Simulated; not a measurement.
A calculation on rhombohedral A7 Bi returned lattice constant a 4.525 Å, lattice parameter c 11.649 Å.

For reference: lattice constant a 4.533 Å (measured, low temperature, zero-point motion not removed, hexagonal setting; as tabulated in Arnaud et al. (2016), arXiv:1602.08959); lattice parameter c 11.796 Å (measured, low temperature, zero-point motion not removed, hexagonal setting; as tabulated in Arnaud et al. (2016), arXiv:1602.08959).

**Question.** Which level of theory produced these numbers?
A) PBE0
B) PBEsol-D3(BJ)
C) PBEsol
D) PBE+SOC

**Answer.** C, PBEsol

The others give: PBE+SOC 4.638 Å, 12.349 Å; PBE0 4.498 Å, 12.442 Å; PBEsol-D3(BJ) 4.472 Å, 11.283 Å.

Unless a cell is named, each level is at its own relaxed cell (PBE+SOC 38.33, PBE0 36.33, PBEsol 34.42, PBEsol-D3(BJ) 32.57 Å³/atom).

Caveats: for a layered or molecular solid the relaxed cell lies over 5 % above the published volume, where the minimum can be shallow (PBE+SOC); the cell comes from a level without a dispersion term, which matters for the spacing of layers, chains or molecules (PBE+SOC, PBE0, PBEsol). The program's density-functional and Hartree–Fock values are scalar-relativistic unless marked +SOC, with PAW data made under PBE.
